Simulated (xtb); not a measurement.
xtb input (GFN1-xTB):

```bash
xtb mol.xyz --gfn 1 --sp --chrg 0 --uhf 1
```
mol.xyz:
```
10

C      0.83746303     0.09481319    -0.96445335
C      2.06324952    -0.14829068    -0.16658330
C     -0.30755877     0.79786484    -0.41307968
H      0.69344615    -0.46401561    -1.88145465
H      1.94948445    -1.04538672     0.45855498
Cl    -1.31412795    -0.35650860     0.69872479
H      2.93376401    -0.31325886    -0.80354423
H      2.27462115     0.68230351     0.51113460
H     -0.04196665     1.61086036     0.25712555
H     -1.02809680     1.12381954    -1.15543980
```

Output:

```
-----------------------------------------------------------
     |                   =====================                   |
     |                           x T B                           |
     |                   =====================                   |
     |                         S. Grimme                         |
     |          Mulliken Center for Theoretical Chemistry        |
     |                    University of Bonn                     |
      -----------------------------------------------------------

   xtb is free software: you can redistribute it and/or modify it under
   the terms of the GNU Lesser General Public License as published by
   the Free Software Foundation, either version 3 of the License, or
   (at your option) any later version.

   xtb is distributed in the hope that it will be useful,
   but WITHOUT ANY WARRANTY; without even the implied warranty of
   MERCHANTABILITY or FITNESS FOR A PARTICULAR PURPOSE.  See the
   GNU Lesser General Public License for more details.

   Cite this work as:
   * C. Bannwarth, E. Caldeweyher, S. Ehlert, A. Hansen, P. Pracht,
     J. Seibert, S. Spicher, S. Grimme, WIREs Comput. Mol. Sci., 2020, 11,
     e01493. DOI: 10.1002/wcms.1493

   for GFN2-xTB:
   * C. Bannwarth, S. Ehlert and S. Grimme., J. Chem. Theory Comput., 2019,
     15, 1652-1671. DOI: 10.1021/acs.jctc.8b01176
   for GFN1-xTB:
   * S. Grimme, C. Bannwarth, P. Shushkov, J. Chem. Theory Comput., 2017,
     13, 1989-2009. DOI: 10.1021/acs.jctc.7b00118
   for GFN0-xTB:
   * P. Pracht, E. Caldeweyher, S. Ehlert, S. Grimme, ChemRxiv, 2019, preprint.
     DOI: 10.26434/chemrxiv.8326202.v1
   for GFN-FF:
   * S. Spicher and S. Grimme, Angew. Chem. Int. Ed., 2020, 59, 15665-15673.
     DOI: 10.1002/anie.202004239

   for ALPB and GBSA implicit solvation:
   * S. Ehlert, M. Stahn, S. Spicher, S. Grimme, J. Chem. Theory Comput.,
     2021, 17, 4250-4261. DOI: 10.1021/acs.jctc.1c00471

   for ddCOSMO and CPCM-X implicit solvation:
   * M. Stahn, S. Ehlert, S. Grimme, J. Phys. Chem. A,
     2023, XX, XXXX-XXXX. DOI: 10.1021/acs.jpca.3c04382

   for DFT-D4:
   * E. Caldeweyher, C. Bannwarth and S. Grimme, J. Chem. Phys., 2017,
     147, 034112. DOI: 10.1063/1.4993215
   * E. Caldeweyher, S. Ehlert, A. Hansen, H. Neugebauer, S. Spicher,
     C. Bannwarth and S. Grimme, J. Chem. Phys., 2019, 150, 154122.
     DOI: 10.1063/1.5090222
   * E. Caldeweyher, J.-M. Mewes, S. Ehlert and S. Grimme, Phys. Chem. Chem. Phys.
     2020, 22, 8499-8512. DOI: 10.1039/D0CP00502A

   for sTDA-xTB:
   * S. Grimme and C. Bannwarth, J. Chem. Phys., 2016, 145, 054103.
     DOI: 10.1063/1.4959605

   in the mass-spec context:
   * V. Asgeirsson, C. Bauer and S. Grimme, Chem. Sci., 2017, 8, 4879.
[...]
 Dispersion                     ...        0 min,  0.000 sec (  0.577%)
 classical contributions        ...        0 min,  0.000 sec (  0.259%)
 integral evaluation            ...        0 min,  0.002 sec ( 25.649%)
 iterations                     ...        0 min,  0.002 sec ( 26.167%)
 molecular gradient             ...        0 min,  0.003 sec ( 43.904%)
 printout                       ...        0 min,  0.000 sec (  1.822%)

         :::::::::::::::::::::::::::::::::::::::::::::::::::::
         ::                     SUMMARY                     ::
         :::::::::::::::::::::::::::::::::::::::::::::::::::::
         :: total energy             -13.756437232323 Eh    ::
         :: gradient norm              0.015342828916 Eh/a0 ::
         :: HOMO-LUMO gap              4.174136981123 eV    ::
         ::.................................................::
         :: SCC energy               -13.893778562172 Eh    ::
         :: -> electrostatic           0.004361299682 Eh    ::
         :: repulsion energy           0.140374766326 Eh    ::
         :: dispersion energy         -0.003033436478 Eh    ::
         :: halogen bond corr.         0.000000000000 Eh    ::
         :: add. restraining           0.000000000000 Eh    ::
         :: total charge               0.000000000000 e     ::
         :::::::::::::::::::::::::::::::::::::::::::::::::::::

           -------------------------------------------------
          |                Property Printout                |
           -------------------------------------------------

    * Orbital Energies and Occupations

         #    Occupation            Energy/Eh            Energy/eV
      -------------------------------------------------------------
         1        2.0000           -0.8863895             -24.1199
         2        2.0000           -0.6663618             -18.1326
         3        2.0000           -0.6491321             -17.6638
         4        2.0000           -0.6087180             -16.5641
         5        2.0000           -0.5726021             -15.5813
         6        2.0000           -0.5493018             -14.9473
         7        2.0000           -0.5429724             -14.7750
         8        2.0000           -0.5199172             -14.1477
         9        2.0000           -0.5125695             -13.9477
        10        2.0000           -0.5012389             -13.6394
        11        2.0000           -0.4508758             -12.2690
        12        2.0000           -0.4486371             -12.2080
        13        1.0000           -0.3647729              -9.9260 (HOMO)
        14                         -0.2113762              -5.7518 (LUMO)
        15                         -0.1429255              -3.8892
        16                         -0.1150408              -3.1304
        17                         -0.1066216              -2.9013
Note: The following floating-point exceptions are signalling: IEEE_DENORMAL
normal termination of xtb
        18                         -0.0774687              -2.1080
        19                         -0.0718087              -1.9540
        20                         -0.0617075              -1.6791
        21                         -0.0208791              -0.5681
        22                         -0.0203063              -0.5526
        23                         -0.0148260              -0.4034
        24                         -0.0110580              -0.3009
       ...                                ...                  ...
        33                          0.4461793              12.1412
      -------------------------------------------------------------
                  HL-Gap            0.1533967 Eh            4.1741 eV
             Fermi-level           -0.3473898 Eh           -9.4530 eV

  Mulliken/CM5 charges         n(s)   n(p)   n(d)
     1C    -0.04605 -0.11245   1.087  2.959  0.000
     2C    -0.07224 -0.21783   1.004  3.068  0.000
     3C     0.06583 -0.03544   1.051  2.884  0.000
     4H     0.03765  0.09277   0.962  0.000  0.000
     5H     0.05847  0.10947   0.942  0.000  0.000
     6Cl   -0.20069 -0.20855   1.966  5.244 -0.010
     7H     0.03987  0.09121   0.960  0.000  0.000
     8H     0.03833  0.09026   0.962  0.000  0.000
     9H     0.03844  0.09454   0.962  0.000  0.000
    10H     0.04037  0.09602   0.960  0.000  0.000

Wiberg/Mayer (AO) data.
largest (>0.10) Wiberg bond orders for each atom

 ---------------------------------------------------------------------------
     #   Z sym  total        # sym  WBO       # sym  WBO       # sym  WBO
 ---------------------------------------------------------------------------
     1   6 C    3.448 --     3 C    1.180     2 C    1.085     4 H    0.978
                             6 Cl   0.126
     2   6 C    3.997 --     1 C    1.085     8 H    0.977     7 H    0.975
                             5 H    0.938
     3   6 C    3.956 --     1 C    1.180    10 H    0.983     9 H    0.980
                             6 Cl   0.793
     4   1 H    1.003 --     1 C    0.978
     5   1 H    1.004 --     2 C    0.938
     6  17 Cl   0.967 --     3 C    0.793     1 C    0.126
     7   1 H    1.007 --     2 C    0.975
     8   1 H    1.004 --     2 C    0.977
     9   1 H    1.018 --     3 C    0.980
    10   1 H    1.019 --     3 C    0.983
 ---------------------------------------------------------------------------

Topologies differ in total number of bonds
Writing topology from bond orders to xtbtopo.mol

 dipole moment from electron density (au)
     X       Y       Z
   0.7123   0.3732  -0.4226  total (Debye):    2.309

           -------------------------------------------------
          | TOTAL ENERGY              -13.756437232323 Eh   |
          | GRADIENT NORM               0.015342828916 Eh/α |
          | HOMO-LUMO GAP               4.174136981123 eV   |
           -------------------------------------------------

------------------------------------------------------------------------
------------------------------------------------------------------------
 total:
 SCF:
```
